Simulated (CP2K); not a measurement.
# C2H5N (N-methylmethanimine) at HF/3-21G

Aim: the vertical electron affinity of C2H5N (N-methylmethanimine) at HF/3-21G, from 2 runs. 

The results are computed with CP2K 2026.2.

3 further runs of the same task are left out: 3 that didn't finish.

**The experiment to reproduce.**

NIST CCCBDB quotes, for the gas: dipole moment 1.53 D.

How close the calculation comes is told below.

**1. Starting point**

C2H5N: 8 atoms, total charge 0, spin state singlet. As SMILES, `C=NC`. Geometry: relaxed at PBE0-D4/def2-TZVP.

Bond lengths: C1–N2 1.257 Å, N2–C3 1.439 Å, C1–H4 1.100 Å, C1–H5 1.090 Å, C3–H6 1.100 Å, C3–H7 1.093 Å, C3–H8 1.093 Å. Angles: C1–N2–C3 117.9°, N2–C1–H4 123.2°, N2–C1–H5 119.4°, N2–C3–H6 113.7°, N2–C3–H7 109.0°, N2–C3–H8 109.1°, H4–C1–H5 117.3°, H6–C3–H7 109.1°, H6–C3–H8 109.1°, H7–C3–H8 106.7°.

**2. A single-point energy at HF/3-21G**

Contents of molecule.xyz:

```xyz
8

C     -0.710300     0.748600    -0.789300
N      0.446000     0.313400    -0.558400
C      0.623700    -0.564000     0.568100
H     -1.585200     0.492200    -0.173900
H     -0.872600     1.413800    -1.636900
H     -0.302900    -0.759200     1.127700
H      1.036200    -1.514100     0.218000
H      1.365100    -0.130600     1.244700
```

Contents of mol.inp:

```
&FORCE_EVAL
 METHOD Quickstep
 &DFT
  BASIS_SET_FILE_NAME ./3_21g.basis
  POTENTIAL_FILE_NAME POTENTIAL
  CHARGE 0
  MULTIPLICITY 1
  ! Quickstep
  &QS
   METHOD GAPW
   EPS_DEFAULT 1.0E-10
  &END
  &MGRID
   CUTOFF 280
   REL_CUTOFF 50
   NGRIDS 4
  &END
  &POISSON
   PERIODIC NONE
   POISSON_SOLVER WAVELET
  &END
  ! SCF settings
  &SCF
   SCF_GUESS ATOMIC
   EPS_SCF 1.0E-07
   MAX_SCF 150
   ADDED_MOS 3
   &DIAGONALIZATION
    ALGORITHM STANDARD
   &END
   &MIXING
    METHOD DIRECT_P_MIXING
    ALPHA 0.4
   &END
  &END
  &XC
   &XC_FUNCTIONAL NONE
   &END
   &HF
    FRACTION 1
    &SCREENING
     EPS_SCHWARZ 1.0E-10
     SCREEN_ON_INITIAL_P F
    &END
    &INTERACTION_POTENTIAL
     POTENTIAL_TYPE COULOMB
    &END
    &MEMORY
     MAX_MEMORY 1050
    &END
   &END
  &END
  ! extra output
  &PRINT
   &MOMENTS
    PERIODIC F
    REFERENCE COM
    MAX_MOMENT 1
   &END
   &MO ON
    ENERGIES T
    OCCUPATION_NUMBERS T
    NDIGITS 6
    &EACH
     QS_SCF 0
    &END
    ADD_LAST NUMERIC
   &END
   &LOWDIN ON
   &END
   &HIRSHFELD OFF
   &END
  &END
 &END
 &SUBSYS
  &CELL
   ABC [angstrom] 13 13 13
   PERIODIC NONE
  &END
  &TOPOLOGY
   COORD_FILE_NAME molecule.xyz
   COORD_FILE_FORMAT XYZ
   &CENTER_COORDINATES
   &END
  &END
  &KIND C
   BASIS_SET 3-21G
   POTENTIAL ALL
   LEBEDEV_GRID 194
   RADIAL_GRID 100
  &END
  &KIND N
   BASIS_SET 3-21G
   POTENTIAL ALL
   LEBEDEV_GRID 194
   RADIAL_GRID 100
  &END
  &KIND H
   BASIS_SET 3-21G
   POTENTIAL ALL
   LEBEDEV_GRID 194
   RADIAL_GRID 100
  &END
 &END
&END

&GLOBAL
 PROJECT_NAME mol
 RUN_TYPE ENERGY
 PRINT_LEVEL MEDIUM
&END
```

Started as:

```
OMP_NUM_THREADS=1 cp2k.psmp -i mol.inp -o mol.out
```

The program printed:

```text
CP2K| version string:                                       CP2K version 2026.2
[...]
 GLOBAL| Method name                                                        CP2K
[...]
 GLOBAL| Run type                                                         ENERGY
[...]
 DFT| Spin restricted Kohn-Sham (RKS) calculation                            RKS
 DFT| Multiplicity                                                             1
[...]
 DFT| Charge                                                                   0
[...]
 QS| Method:                                                                GAPW
[...]
 QS| Density cutoff [a.u.]:                                                140.0
[...]
 QS| Relative density cutoff [a.u.]:                                        25.0
[...]
                             - Atoms:                                          8
[...]
                             - Spherical basis functions:                     37
[...]
 Number of electrons:                                                         24
[...]
     1 P_Mix/Diag. 0.40E+00    2.0     0.66691618      -133.2503551080 -1.33E+02
[...]
    18 DIIS/Diag.  0.10E-06    1.3     0.00000002      -132.3114901730  0.00E+00
  *** SCF run converged in    18 steps ***
[...]
  Overlap energy of the core charge distribution:               0.00000669350073
  Self energy of the core charge distribution:               -113.07743977563398
  Core Hamiltonian energy:                                    -19.05215942397889
  Hartree energy:                                              43.07184643501042
  Exchange-correlation energy:                                  0.00000000000000
  Hartree-Fock Exchange energy:                               -18.63046092507555
[...]
                     Mulliken Population Analysis
 #  Atom  Element  Kind  Atomic population                           Net charge
       1     C        1          6.098911                             -0.098911
       2     N        2          7.524966                             -0.524966
       3     C        1          6.392545                             -0.392545
       4     H        3          0.825480                              0.174520
       5     H        3          0.784712                              0.215288
       6     H        3          0.827154                              0.172846
       7     H        3          0.773092                              0.226908
       8     H        3          0.773140                              0.226860
 # Total charge                             24.000000                 -0.000000
[...]
  Dipole moment [Debye]
    X= -0.1408331E+01 Y= -0.4878017E+00 Z=  0.1086238E+01  Total=      1.8442503
 ENERGY| Total FORCE_EVAL ( QS ) energy [hartree]           -132.311490172964511
[...]
```

It took 25 s on 1 thread of Arm Neoverse V1, shared host; peak memory 0.85 GiB.

**3. The doublet anion**

molecule.xyz is that of step 2.

Contents of gas.inp:

```
&GLOBAL
   PROJECT gas
   RUN_TYPE ENERGY
   PRINT_LEVEL MEDIUM
&END GLOBAL
&FORCE_EVAL
   METHOD QUICKSTEP
   &DFT
      BASIS_SET_FILE_NAME ./3_21g.basis
      POTENTIAL_FILE_NAME POTENTIAL
      CHARGE -1
      MULTIPLICITY 2
      UKS T
      &QS
         METHOD GAPW
         EPS_DEFAULT 1.0E-10
      &END QS
      &MGRID
         CUTOFF 280
         REL_CUTOFF 50
         NGRIDS 4
      &END MGRID
      # cluster boundary conditions
      &POISSON
         PERIODIC NONE
         POISSON_SOLVER WAVELET
      &END POISSON
      &SCF
         SCF_GUESS ATOMIC
         EPS_SCF 1.0E-06
         MAX_SCF 30
         &OT
            MINIMIZER CG
            PRECONDITIONER FULL_SINGLE_INVERSE
         &END OT
         &OUTER_SCF
            EPS_SCF 1.0E-06
            MAX_SCF 5
         &END OUTER_SCF
      &END SCF
      # exchange and correlation
      &XC
         &XC_FUNCTIONAL NONE
         &END XC_FUNCTIONAL
         &HF
            FRACTION 1
            &SCREENING
               EPS_SCHWARZ 1.0E-10
            &END SCREENING
            &MEMORY
               MAX_MEMORY 1050
            &END MEMORY
         &END HF
      &END XC
      &PRINT
         &MOMENTS
            PERIODIC F
            REFERENCE COM
            MAX_MOMENT 1
         &END MOMENTS
         &MO_CUBES
            NLUMO 5
            NHOMO -1
            WRITE_CUBE F
         &END MO_CUBES
         &LOWDIN ON
         &END LOWDIN
         &HIRSHFELD OFF
         &END HIRSHFELD
      &END PRINT
   &END DFT
   # atoms, cell and kinds
   &SUBSYS
      &CELL
         ABC 13 13 13
         PERIODIC NONE
      &END CELL
      &TOPOLOGY
         COORD_FILE_NAME molecule.xyz
         COORD_FILE_FORMAT XYZ
         &CENTER_COORDINATES
         &END CENTER_COORDINATES
      &END TOPOLOGY
      &KIND C
         BASIS_SET 3-21G
         POTENTIAL ALL
         LEBEDEV_GRID 194
         RADIAL_GRID 100
      &END KIND
      &KIND N
         BASIS_SET 3-21G
         POTENTIAL ALL
         LEBEDEV_GRID 194
         RADIAL_GRID 100
      &END KIND
      &KIND H
         BASIS_SET 3-21G
         POTENTIAL ALL
         LEBEDEV_GRID 194
         RADIAL_GRID 100
      &END KIND
   &END SUBSYS
&END FORCE_EVAL
```

Started as:

```
OMP_NUM_THREADS=1 cp2k.psmp -i gas.inp -o gas.out
```

The program printed, shortened:

```text
CP2K| version string:                                       CP2K version 2026.2
[...]
 GLOBAL| Method name                                                        CP2K
[...]
 GLOBAL| Run type                                                         ENERGY
[...]
 DFT| Spin unrestricted (spin-polarized) Kohn-Sham calculation               UKS
 DFT| Multiplicity                                                             2
[...]
 DFT| Charge                                                                  -1
[...]
 QS| Method:                                                                GAPW
[...]
 QS| Density cutoff [a.u.]:                                                140.0
[...]
 QS| Relative density cutoff [a.u.]:                                        25.0
[...]
                             - Atoms:                                          8
[...]
                             - Spherical basis functions:                     37
[...]
 Number of electrons:                                                         13
[...]
     1 OT CG       0.80E-01    2.2     0.38347354      -124.6350764014 -1.25E+02
[...]
     1 OT CG       0.80E-01    3.3     0.00000085      -132.1803050541 -7.91E-11
  *** SCF run converged in     1 steps ***
[...]
  Overlap energy of the core charge distribution:               0.00000669350073
  Self energy of the core charge distribution:               -113.07743977563398
  Core Hamiltonian energy:                                    -18.44561435119072
  Hartree energy:                                              42.87733415328281
  Exchange-correlation energy:                                  0.00000000000000
  Hartree-Fock Exchange energy:                               -18.99146819231424
[...]
                     Mulliken Population Analysis
 #  Atom  Element  Kind  Atomic population (alpha,beta) Net charge  Spin moment
       1     C        1         3.485918     2.830327    -0.316246     0.655591
       2     N        2         4.111911     3.583128    -0.695039     0.528783
       3     C        1         3.104088     3.199250    -0.303338    -0.095162
       4     H        3         0.464016     0.537072    -0.001088    -0.073056
[...]
  Dipole moment [Debye]
    X=  0.3989228E+00 Y= -0.1610348E+01 Z=  0.2046094E+01  Total=      2.6341719
[...]
 HOMO - LUMO gap [eV] :   15.088911
 ENERGY| Total FORCE_EVAL ( QS ) energy [hartree]           -132.180305054063098
[...]
```

Wall time 4.5 min (1 thread of Arm Neoverse V1, shared host); peak memory 0.91 GiB.

**4. Outcome**

At HF/3-21G:

```
                                         quantity          value
                      singlet C2H5N: total energy  -132.31149 Eh
                     singlet C2H5N: dipole moment         1.84 D
                       singlet C2H5N: HOMO energy      -10.72 eV
                       singlet C2H5N: LUMO energy        4.83 eV
                     singlet C2H5N: HOMO–LUMO gap       15.55 eV
                      doublet anion: total energy  -132.18031 Eh
doublet anion: HOMO energy (highest over α and β)        2.21 eV
 doublet anion: LUMO energy (lowest over α and β)       13.25 eV
                              doublet anion: ⟨S²⟩          0.761
vertical electron affinity (to the doublet anion)      -3.570 eV
```

The anion lies 3.57 eV (82 kcal/mol) above the neutral: the electron isn't bound at this level, and such a value depends on the basis. Without diffuse functions anions come out too high. Hartree–Fock misses the correlation that binds many anions. At HF/3-21G: Experiment gives 1.53 D for the dipole moment (NIST CCCBDB), so the computed value is 0.31 D (21 %) too high. The HOMO (doublet anion) lies at positive energy, 2.21 eV: the electron is unbound at this level or held by a compact basis; values depend on the basis.
